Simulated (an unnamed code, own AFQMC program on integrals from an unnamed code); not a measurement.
**SiN (quartet): quantum Monte Carlo beside coupled cluster at distance Si1–N2 = 3.005 Å, 6-31G**

Aim: compute SiN (quartet) with auxiliary-field quantum Monte Carlo on the same integrals as coupled cluster, and set the energies side by side.

The runs use the unnamed code, Gaussian basis, and an in-house AFQMC program on its integrals; all values are calculated; 6-31G, frozen cores.

To be run: Full CI; PBE (unrestricted); r2SCAN (unrestricted); PBE0 (unrestricted); B3LYP (unrestricted); wB97M-V (unrestricted); B2PLYP (unrestricted); CCSD(T) on UHF; Full CI in the symmetry of the determinant; Full CI; Full CI (sextet); CCSDT(Q) on UHF; CCSDTQ on UHF; Phaseless AFQMC, single-determinant trial on UHF; Free-projection AFQMC, CISD trial on UHF; CCSD(T) on ROHF; Full CI; CCSDT(Q) on ROHF; CCSDTQ on ROHF; Phaseless AFQMC, CISD trial on ROHF; Phaseless AFQMC, single-determinant trial on ROHF; Free-projection AFQMC, CISD trial on ROHF.

10 further runs of the same task are left out: 1 for a known fault of the program, 9 that didn't finish.

**1. The geometry**

The geometry derives from a PBE0/def2-TZVP stationary point (not a proven minimum). One bond is set to the value named and the two fragments are kept rigid.

2 atoms, charge 0, spin multiplicity 4.

Atoms are counted from 1 here; the program's logs count them from 0.

No contacts short enough for the rule that draws bonds.

As a file:

```
Si    0.0000    0.0000    0.0000
N     0.0000    0.0000    3.0050
```

**2. Full CI**

File in.yaml:

```yaml
crystal:
  periodic: [false, false, false]
  atoms:
    - {symbol: Si, position_ang: [0.000000, 0.000000, 0.000000]}
    - {symbol: N, position_ang: [0.000000, 0.000000, 3.005000]}
basis:
  gaussian: {orbitals: 6-31G}
magnetization: {spin_polarized: false, initial_magnetization: 3}
correlation: {method: fci, electrons: outside_noble_gas}
```

Started as:

```bash
dft run in.yaml --threads 1 --pin off --events-out ev --progress --plain --max-ram 24576MiB --backend cuda --devices 0, --max-vram 18GiB
```

The log of the run (excerpt; [...] marks lines left out):

```text
Functional definition: HF
  name "HF"
  cite "Fock, Z. Phys. 61, 126 (1930) doi:10.1007/BF01340294"
  parent pbe
[...]
451 factors; integrals over basis functions are off by at most 3.8e-8 eV
[...]
mean field -9337.59117845 eV, -343.1501465612 hartree, gradient 2.2e-6 eV, S^2 3.750000; 18 other end points of the search recorded, 0 dependent functions left out
[...]
determinant -9337.59117845 eV, -343.1501465612 hartree, with singles and doubles -9339.74856181 eV, -343.2294289377 hartree
determinant -9337.23654293 eV, -343.1371139466 hartree, with singles and doubles -9339.48111794 eV, -343.2196005568 hartree
[...]
determinant -9336.37822564 eV, -343.1055713677 hartree, with singles and doubles -9340.68118038 eV, -343.2637020378 hartree
unrestricted determinant -9338.74316666 eV, -343.1924813473 hartree, S^2 4.7485
6 core orbitals not correlated: weight in the atoms' cores, before any rotation towards them, 1.000 or more for the frozen orbitals, at most 0.000 for the correlated occupied ones
reference -9337.59117845 eV, -343.1501465612 hartree; 6, 3 occupied and 10, 13 virtual orbitals, 451 factors
state -9340.94243937 eV, -343.2733031288 hartree
6 core orbitals not correlated: weight in the atoms' cores, before any rotation towards them, 1.000 or more for the frozen orbitals, at most 0.000 for the correlated occupied ones
state -9340.94371357 eV, -343.2733499547 hartree
Total energy: -9340.94371357 eV, -343.2733499547 hartree
```

It took 74 s on 1 × NVIDIA H100 80GB HBM3 with 1 thread of AMD EPYC 7R13 (Zen 3), shared host; peak host memory 1.5 GiB.

From the report: 1,121,120 determinants, symmetry B1.

**3. PBE (unrestricted)**

File in.yaml:

```yaml
crystal:
  periodic: [false, false, false]
  atoms:
    - {symbol: Si, position_ang: [0.000000, 0.000000, 0.000000]}
    - {symbol: N, position_ang: [0.000000, 0.000000, 3.005000]}
basis:
  gaussian: {orbitals: 6-31G}
magnetization: {spin_polarized: true, initial_magnetization: 3}
hamiltonian: {xc: {name: PBE}}
output: {orbitals: {seedname: orbitals}}
```

Started as:

```bash
dft run in.yaml --threads 1 --pin off --events-out ev --progress --plain --max-ram 8192MiB --backend cpu
```

The log of the run (excerpt; [...] marks lines left out):

```text
Functional definition: PBE
  name "PBE"
  cite "Perdew, Burke & Ernzerhof, Phys. Rev. Lett. 77, 3865 (1996) doi:10.1103/PhysRevLett.77.3865"
  parent pbe
[...]
272 factors; integrals over basis functions are off by at most 1.9e-4 eV
[...]
mean field -9353.14537223 eV, -343.7217526399 hartree, gradient 3.0e-6 eV, S^2 4.117221; 15 other end points of the search recorded, 0 dependent functions left out
reference -9353.14539758 eV, -343.7217535716 hartree; 12, 9 occupied and 10, 13 virtual orbitals, 272 factors
Total energy: -9353.14539758 eV, -343.7217535716 hartree
```

Run time: 1.8 s. Hardware: 1 thread of AMD EPYC 7R13 (Zen 3), shared host; peak memory 1.5 GiB.

From the report: ⟨S²⟩ of the determinant 4.117 (pure quartet: 3.75).

**4. r2SCAN (unrestricted)**

in.yaml: that of step 3 with these lines changed.

```diff
@@ -8,3 +8,2 @@
 magnetization: {spin_polarized: true, initial_magnetization: 3}
-hamiltonian: {xc: {name: PBE}}
-output: {orbitals: {seedname: orbitals}}
+hamiltonian: {xc: {name: r2SCAN}}
```

Same command.

The log of the run (excerpt; [...] marks lines left out):

```text
Functional definition: r2SCAN
  name "r2SCAN"
  cite "Furness, Kaplan, Ning, Perdew & Sun, J. Phys. Chem. Lett. 11, 8208 (2020) doi:10.1021/acs.jpclett.0c02405"
  cite "Furness, Kaplan, Ning, Perdew & Sun, J. Phys. Chem. Lett. 11, 9248 (2020) doi:10.1021/acs.jpclett.0c03077"
  parent r2scan
[...]
272 factors; integrals over basis functions are off by at most 1.9e-4 eV
[...]
mean field -9357.45527326 eV, -343.8801385813 hartree, gradient 8.0e-7 eV, S^2 4.339767; 13 other end points of the search recorded, 0 dependent functions left out
reference -9357.45528216 eV, -343.8801389085 hartree; 12, 9 occupied and 10, 13 virtual orbitals, 272 factors
Total energy: -9357.45528216 eV, -343.8801389085 hartree
```

Wall time 3.8 s (1 thread of AMD EPYC 7R13 (Zen 3), shared host); peak memory 1.5 GiB.

From the report: ⟨S²⟩ of the determinant 4.340 (pure quartet: 3.75). The determinant is far from a pure spin state, so its energy mixes those of several spin states (harmless only where they are near-degenerate, as at dissociation).

**5. PBE0 (unrestricted)**

in.yaml: that of step 4 with these lines changed.

```diff
@@ -8,2 +8,3 @@
 magnetization: {spin_polarized: true, initial_magnetization: 3}
-hamiltonian: {xc: {name: r2SCAN}}
+hamiltonian: {xc: {name: PBE0}}
+output: {orbitals: {seedname: orbitals}}
```

The command is unchanged.

The log of the run (excerpt; [...] marks lines left out):

```text
Functional definition: PBE0
  name "PBE0"
  cite "Adamo & Barone, J. Chem. Phys. 110, 6158 (1999) doi:10.1063/1.478522"
  cite "Perdew, Burke & Ernzerhof, Phys. Rev. Lett. 77, 3865 (1996) doi:10.1103/PhysRevLett.77.3865"
  parent pbe
[...]
272 factors; integrals over basis functions are off by at most 1.9e-4 eV
[...]
mean field -9353.97710400 eV, -343.7523182184 hartree, gradient 9.9e-6 eV, S^2 4.406794; 7 other end points of the search recorded, 0 dependent functions left out
reference -9353.97712323 eV, -343.7523189252 hartree; 12, 9 occupied and 10, 13 virtual orbitals, 272 factors
Total energy: -9353.97712323 eV, -343.7523189252 hartree
```

Wall time 1.2 s (1 thread of AMD EPYC 7R13 (Zen 3), shared host); peak memory 1.5 GiB.

From the report: ⟨S²⟩ of the determinant 4.407 (pure quartet: 3.75). The determinant is far from a pure spin state, so its energy mixes those of several spin states (harmless only where they are near-degenerate, as at dissociation).

**6. B3LYP (unrestricted)**

in.yaml: that of step 5 with these lines changed.

```diff
@@ -8,3 +8,2 @@
 magnetization: {spin_polarized: true, initial_magnetization: 3}
-hamiltonian: {xc: {name: PBE0}}
-output: {orbitals: {seedname: orbitals}}
+hamiltonian: {xc: {name: B3LYP}}
```

Launched as before.

The log of the run (excerpt; [...] marks lines left out):

```text
Functional definition: B3LYP
  name "B3LYP"
  cite "Stephens, Devlin, Chabalowski & Frisch, J. Phys. Chem. 98, 11623 (1994) doi:10.1021/j100096a001"
  cite "Becke, Phys. Rev. A 38, 3098 (1988) doi:10.1103/PhysRevA.38.3098"
  cite "Lee, Yang & Parr, Phys. Rev. B 37, 785 (1988) doi:10.1103/PhysRevB.37.785"
  cite "Vosko, Wilk & Nusair, Can. J. Phys. 58, 1200 (1980) doi:10.1139/p80-159"
[...]
272 factors; integrals over basis functions are off by at most 1.9e-4 eV
[...]
mean field -9359.57405149 eV, -343.9580022452 hartree, gradient 5.8e-6 eV, S^2 4.329997; 12 other end points of the search recorded, 0 dependent functions left out
reference -9359.57422638 eV, -343.9580086724 hartree; 12, 9 occupied and 10, 13 virtual orbitals, 272 factors
Total energy: -9359.57422638 eV, -343.9580086724 hartree
```

It took 1.8 s on 1 thread of AMD EPYC 7R13 (Zen 3), shared host; peak memory 1.5 GiB.

From the report: ⟨S²⟩ of the determinant 4.330 (pure quartet: 3.75). The determinant is far from a pure spin state, so its energy mixes those of several spin states (harmless only where they are near-degenerate, as at dissociation).

**7. wB97M-V (unrestricted)**

in.yaml: that of step 6 with these lines changed.

```diff
@@ -8,2 +8,3 @@
 magnetization: {spin_polarized: true, initial_magnetization: 3}
-hamiltonian: {xc: {name: B3LYP}}
+hamiltonian: {xc: {name: wB97M-V}}
+output: {orbitals: {seedname: orbitals}}
```

The command is unchanged.

The log of the run (excerpt; [...] marks lines left out):

```text
Functional definition: wB97M-V
  name "wB97M-V"
  cite "Mardirossian & Head-Gordon, J. Chem. Phys. 144, 214110 (2016) doi:10.1063/1.4952647"
  cite "Becke, J. Chem. Phys. 107, 8554 (1997) doi:10.1063/1.475007"
  cite "Vydrov & Van Voorhis, J. Chem. Phys. 133, 244103 (2010) doi:10.1063/1.3521275"
  # Of w^i u^j: cxij and so on, Table III.
[...]
  gx(w, u) = 1 - cx + cx01*u + cx10*w
[...]
272 factors; integrals over basis functions are off by at most 1.9e-4 eV
103 factors; integrals over basis functions are off by at most 3.1e-6 eV
[...]
mean field -9358.01739259 eV, -343.9007960856 hartree, gradient 5.9e-6 eV, S^2 4.457031; 9 other end points of the search recorded, 0 dependent functions left out
reference -9358.01741950 eV, -343.9007970744 hartree; 12, 9 occupied and 10, 13 virtual orbitals, 272 factors
Total energy: -9358.01741950 eV, -343.9007970744 hartree
```

Wall time 7 s (1 thread of AMD EPYC 7R13 (Zen 3), shared host); peak memory 1.5 GiB.

From the report: ⟨S²⟩ of the determinant 4.457 (pure quartet: 3.75). The determinant is far from a pure spin state, so its energy mixes those of several spin states (harmless only where they are near-degenerate, as at dissociation).

**8. B2PLYP (unrestricted)**

in.yaml: that of step 7 with these lines changed.

```diff
@@ -8,3 +8,3 @@
 magnetization: {spin_polarized: true, initial_magnetization: 3}
-hamiltonian: {xc: {name: wB97M-V}}
-output: {orbitals: {seedname: orbitals}}
+hamiltonian: {xc: {name: B2PLYP}}
+correlation: {electrons: outside_noble_gas}
```

The command is unchanged.

The log of the run (excerpt; [...] marks lines left out):

```text
Functional definition: B2PLYP
  name "B2PLYP"
  cite "Grimme, J. Chem. Phys. 124, 034108 (2006) doi:10.1063/1.2148954"
  cite "Becke, Phys. Rev. A 38, 3098 (1988) doi:10.1103/PhysRevA.38.3098"
  cite "Lee, Yang & Parr, Phys. Rev. B 37, 785 (1988) doi:10.1103/PhysRevB.37.785"
[...]
272 factors; integrals over basis functions are off by at most 1.9e-4 eV
[...]
mean field -9353.24390213 eV, -343.7253735470 hartree, gradient 2.1e-6 eV, S^2 4.547135; 13 other end points of the search recorded, 0 dependent functions left out
6 core orbitals not correlated: weight in the atoms' cores, before any rotation towards them, 1.000 or more for the frozen orbitals, at most 0.000 for the correlated occupied ones
reference -9353.24401330 eV, -343.7253776324 hartree; 6, 3 occupied and 10, 13 virtual orbitals, 272 factors
second order -1.72202864 eV of doubles, -0.00000000 eV of singles
Total energy: -9353.70896104 eV, -343.7424641464 hartree
```

Run time: 2.7 s. Hardware: 1 thread of AMD EPYC 7R13 (Zen 3), shared host; peak memory 1.5 GiB.

From the report: ⟨S²⟩ of the determinant 4.547 (pure quartet: 3.75). The determinant is far from a pure spin state, so its energy mixes those of several spin states (harmless only where they are near-degenerate, as at dissociation).

**9. CCSD(T) on UHF**

in.yaml: that of step 8 with these lines changed.

```diff
@@ -8,3 +8,2 @@
 magnetization: {spin_polarized: true, initial_magnetization: 3}
-hamiltonian: {xc: {name: B2PLYP}}
-correlation: {electrons: outside_noble_gas}
+correlation: {method: ccsd_t, electrons: outside_noble_gas, hamiltonian_folder: ham}
```

Started as:

```bash
dft run in.yaml --threads 1 --pin off --events-out ev --progress --plain --max-ram 24576MiB --backend cuda --devices 0, --max-vram 18GiB
```

The log of the run (excerpt; [...] marks lines left out):

```text
Functional definition: HF
  name "HF"
  cite "Fock, Z. Phys. 61, 126 (1930) doi:10.1007/BF01340294"
  parent pbe
[...]
272 factors; integrals over basis functions are off by at most 1.9e-4 eV
[...]
mean field -9338.74306846 eV, -343.1924777386 hartree, gradient 6.2e-7 eV, S^2 4.748546; 32 other end points of the search recorded, 0 dependent functions left out
determinant -9338.74306846 eV, -343.1924777386 hartree, with singles and doubles -9340.72588910 eV, -343.2653450530 hartree
[...]
reference -9338.74306846 eV, -343.1924777386 hartree; 6, 3 occupied and 10, 13 virtual orbitals, 272 factors
second order -1.19209583 eV of doubles, -0.00000000 eV of singles
cycle   1  -2.05730167 eV  change   -6.6e-7 eV  update   5.5e-6
[...]
cycle   7  -2.05733475 eV  change   -4.6e-6 eV  update   1.1e-6
perturbative correction -0.09597243 eV, -0.0035269219 hartree
WARN: these amplitudes may be one of several solutions (largest doubles amplitude 0.77, level shift 0.00 eV)
Total energy: -9340.89637565 eV, -343.2716103183 hartree
```

Wall time 38 s (1 × NVIDIA H100 80GB HBM3 with 1 thread of AMD EPYC 7R13 (Zen 3), shared host); peak host memory 1.5 GiB.

From the report: ⟨S²⟩ of the determinant 4.749 (pure quartet: 3.75); correlation -2.1533 eV; T1 0.010; largest double amplitude 0.77. The determinant is far from a pure spin state, so its energy mixes those of several spin states (harmless only where they are near-degenerate, as at dissociation). The report flags that the cluster equations may have other roots.

This run also writes the integrals to the folder ham.

**10. Full CI in the symmetry of the determinant**

File in.yaml:

```yaml
crystal:
  periodic: [false, false, false]
  atoms:
    - {symbol: Si, position_ang: [0.000000, 0.000000, 0.000000]}
    - {symbol: N, position_ang: [0.000000, 0.000000, 3.005000]}
basis:
  gaussian: {orbitals: 6-31G, occupation: {up: {"A1": 7, "B1": 3, "B2": 2}, down: {"A1": 6, "B1": 1, "B2": 2}}}
magnetization: {spin_polarized: false, initial_magnetization: 3}
correlation: {method: fci, electrons: outside_noble_gas}
```

Launched as before.

The log of the run (excerpt; [...] marks lines left out):

```text
Functional definition: HF
  name "HF"
  cite "Fock, Z. Phys. 61, 126 (1930) doi:10.1007/BF01340294"
  parent pbe
[...]
451 factors; integrals over basis functions are off by at most 3.8e-8 eV
[...]
mean field -9334.90302398 eV, -343.0513587068 hartree, gradient 6.0e-6 eV, S^2 3.750000; 0 other end points of the search recorded, 0 dependent functions left out
[...]
unrestricted determinant -9338.74316666 eV, -343.1924813473 hartree, S^2 4.7485
6 core orbitals not correlated: weight in the atoms' cores, before any rotation towards them, 1.000 or more for the frozen orbitals, at most 0.000 for the correlated occupied ones
reference -9334.90302398 eV, -343.0513587068 hartree; 6, 3 occupied and 10, 13 virtual orbitals, 451 factors
state -9340.93367119 eV, -343.2729809038 hartree
Total energy: -9340.93367119 eV, -343.2729809038 hartree
```

Run time: 11 s. Hardware: 1 × NVIDIA H100 80GB HBM3 with 1 thread of AMD EPYC 7R13 (Zen 3), shared host; peak host memory 1.5 GiB.

From the report: 1,120,064 determinants, symmetry A1.

**11. Full CI**

File in.yaml:

```yaml
hamiltonian:
  integrals:
    folder: ../ham
correlation: {method: fci}
```

Same command.

The log of the run:

```text
Functional definition: HF
  name "HF"
  cite "Fock, Z. Phys. 61, 126 (1930) doi:10.1007/BF01340294"
  parent pbe
  exchange = exact_x
  correlation = 0
reference -9338.74306846 eV, -343.1924777386 hartree; 6, 3 occupied and 10, 13 virtual orbitals, 272 factors
state -9340.94326594 eV, -343.2733335044 hartree
Total energy: -9340.94326594 eV, -343.2733335044 hartree
```

Wall time 18 s (1 × NVIDIA H100 80GB HBM3 with 1 thread of AMD EPYC 7R13 (Zen 3), shared host); peak host memory 1.5 GiB.

From the report: 1,121,120 determinants.

**12. Full CI (sextet)**

File in.yaml:

```yaml
crystal:
  periodic: [false, false, false]
  atoms:
    - {symbol: Si, position_ang: [0.000000, 0.000000, 0.000000]}
    - {symbol: N, position_ang: [0.000000, 0.000000, 3.005000]}
basis:
  gaussian: {orbitals: 6-31G}
magnetization: {spin_polarized: false, initial_magnetization: 5}
correlation: {method: fci, electrons: outside_noble_gas}
```

Same command.

The log of the run (excerpt; [...] marks lines left out):

```text
Functional definition: HF
  name "HF"
  cite "Fock, Z. Phys. 61, 126 (1930) doi:10.1007/BF01340294"
  parent pbe
[...]
451 factors; integrals over basis functions are off by at most 3.8e-8 eV
[...]
mean field -9339.18904100 eV, -343.2088669270 hartree, gradient 1.8e-6 eV, S^2 8.750000; 9 other end points of the search recorded, 0 dependent functions left out
[...]
determinant -9338.84356804 eV, -343.1961710300 hartree, with singles and doubles -9340.51451830 eV, -343.2575773192 hartree
6 core orbitals not correlated: weight in the atoms' cores, before any rotation towards them, 1.000 or more for the frozen orbitals, at most 0.000 for the correlated occupied ones
reference -9339.18904100 eV, -343.2088669270 hartree; 7, 2 occupied and 9, 14 virtual orbitals, 451 factors
state -9340.89507494 eV, -343.2715625180 hartree
Total energy: -9340.89507494 eV, -343.2715625180 hartree
```

It took 20 s on 1 × NVIDIA H100 80GB HBM3 with 1 thread of AMD EPYC 7R13 (Zen 3), shared host; peak host memory 1.5 GiB.

From the report: 344,256 determinants, symmetry A1.

**13. CCSDT(Q) on UHF**

File in.yaml:

```yaml
crystal:
  periodic: [false, false, false]
  atoms:
    - {symbol: Si, position_ang: [0.000000, 0.000000, 0.000000]}
    - {symbol: N, position_ang: [0.000000, 0.000000, 3.005000]}
basis:
  gaussian: {orbitals: 6-31G}
magnetization: {spin_polarized: true, initial_magnetization: 3}
correlation: {method: ccsdt_q, electrons: outside_noble_gas}
```

Launched as before.

The log of the run (excerpt; [...] marks lines left out):

```text
Functional definition: HF
  name "HF"
  cite "Fock, Z. Phys. 61, 126 (1930) doi:10.1007/BF01340294"
  parent pbe
[...]
451 factors; integrals over basis functions are off by at most 3.8e-8 eV
[...]
mean field -9338.74316666 eV, -343.1924813474 hartree, gradient 6.5e-7 eV, S^2 4.748546; 30 other end points of the search recorded, 0 dependent functions left out
determinant -9338.74316666 eV, -343.1924813474 hartree, with singles and doubles -9340.72597687 eV, -343.2653482784 hartree
[...]
reference -9338.74316666 eV, -343.1924813474 hartree; 6, 3 occupied and 10, 13 virtual orbitals, 451 factors
second order -1.19210643 eV of doubles, -0.00000000 eV of singles
cycle   1  -1.50447466 eV  change   -3.1e-1 eV  update   5.7e-2
[...]
cycle  51  -2.18635435 eV  change    2.7e-7 eV  update   2.7e-7
perturbative correction -0.00899667 eV, -0.0003306216 hartree
WARN: these amplitudes may be one of several solutions (largest doubles amplitude 0.96, level shift 0.00 eV)
Total energy: -9340.93851768 eV, -343.2731590093 hartree
```

Wall time 44 s (1 × NVIDIA H100 80GB HBM3 with 1 thread of AMD EPYC 7R13 (Zen 3), shared host); peak host memory 1.5 GiB.

From the report: ⟨S²⟩ of the determinant 4.749 (pure quartet: 3.75); correlation -2.1954 eV; T1 0.024; largest double amplitude 0.96. The determinant is far from a pure spin state, so its energy mixes those of several spin states (harmless only where they are near-degenerate, as at dissociation). The report flags that the cluster equations may have other roots.

**14. CCSDTQ on UHF**

in.yaml: that of step 13 with these lines changed.

```diff
@@ -8,2 +8,2 @@
 magnetization: {spin_polarized: true, initial_magnetization: 3}
-correlation: {method: ccsdt_q, electrons: outside_noble_gas}
+correlation: {method: ccsdtq, electrons: outside_noble_gas}
```

Same command.

The log of the run (excerpt; [...] marks lines left out):

```text
Functional definition: HF
  name "HF"
  cite "Fock, Z. Phys. 61, 126 (1930) doi:10.1007/BF01340294"
  parent pbe
[...]
451 factors; integrals over basis functions are off by at most 3.8e-8 eV
[...]
mean field -9338.74316666 eV, -343.1924813474 hartree, gradient 6.5e-7 eV, S^2 4.748546; 30 other end points of the search recorded, 0 dependent functions left out
determinant -9338.74316666 eV, -343.1924813474 hartree, with singles and doubles -9340.72597687 eV, -343.2653482784 hartree
[...]
reference -9338.74316666 eV, -343.1924813474 hartree; 6, 3 occupied and 10, 13 virtual orbitals, 451 factors
second order -1.19210643 eV of doubles, -0.00000000 eV of singles
cycle   1  -1.50447533 eV  change   -3.1e-1 eV  update   5.7e-2
[...]
cycle  69  -2.19132056 eV  change    2.9e-8 eV  update   8.3e-7
WARN: these amplitudes may be one of several solutions (largest doubles amplitude 0.97, level shift 0.00 eV)
Total energy: -9340.93448722 eV, -343.2730108925 hartree
```

Wall time 77 s (1 × NVIDIA H100 80GB HBM3 with 1 thread of AMD EPYC 7R13 (Zen 3), shared host); peak host memory 1.5 GiB.

From the report: ⟨S²⟩ of the determinant 4.749 (pure quartet: 3.75); correlation -2.1913 eV; T1 0.028; largest double amplitude 0.97. The determinant is far from a pure spin state, so its energy mixes those of several spin states (harmless only where they are near-degenerate, as at dissociation). The report flags that the cluster equations may have other roots.

(Continued in part 2 of 2.)
